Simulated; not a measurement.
In plane-wave PAW r²SCAN+D4, GaS in the hexagonal phase (P6_3/mmc; Ga on 4f, S on 4f) relaxes to a = 3.580 Å, c = 15.591 Å. Ga has 3 nearest neighbours from 2.33 Å (trigonal pyramidal); S has 3 nearest neighbours from 2.33 Å (trigonal pyramidal). Against the elements it lies at -0.78 eV/atom, with no fitted shifts.

It is gapped at this level: 1.92 eV (indirect). The valence maximum lies at Γ and the conduction minimum at M (3 equivalent valleys). The screened hybrid HSE06 puts the gap at 2.34 eV. Gap from r²SCAN+D4 with spin–orbit coupling: 1.92 eV. Electrons at the band edge weigh 0.26, 0.78, 4.1 mₑ (principal values). The hole mass is 0.18, 3.6, 3.6 mₑ (principal values).

An equation-of-state fit gives a bulk modulus of 266 kbar. The relaxed-ion elastic constants in GPa are C11 = 123, C12 = 32.1, C13 = 9.3, C33 = 35.1, C44 = 9.3. The elastic constants imply a Debye temperature near 283 K. Perturbation theory gives ε∞ = 6.35 (xx = yy), 4.89 (zz). Letting the ions move raises it to ε0 = 9.35 (xx = yy), 5.35 (zz). Born charges are Ga +1.83, S -1.83 e. The phonon dispersion is stable (no imaginary branch). Without the LO–TO term the highest mode at Γ lies at 366 cm^-1. Bader charges are Ga +0.88, S -0.88 e.

Measured, for comparison: gap (eV) 2.50 [compiled measured gap; temperature not stated; as given in Manish Kothakonda, Aaron D. Kaplan, Eric B. Isaacs et al., ACS Materials Au (2022), arXiv:2208.02841] against 1.92 (1.92 with spin–orbit coupling); HSE06 2.34. The calculation is for a static lattice.

Symmetry was held in the r²SCAN+D4 relaxation. The references are the lowest solids computed at this level, not always the standard phases. Spin–orbit coupling is left out wherever it is not named.

Potentials: the later of the program's two PAW sets.
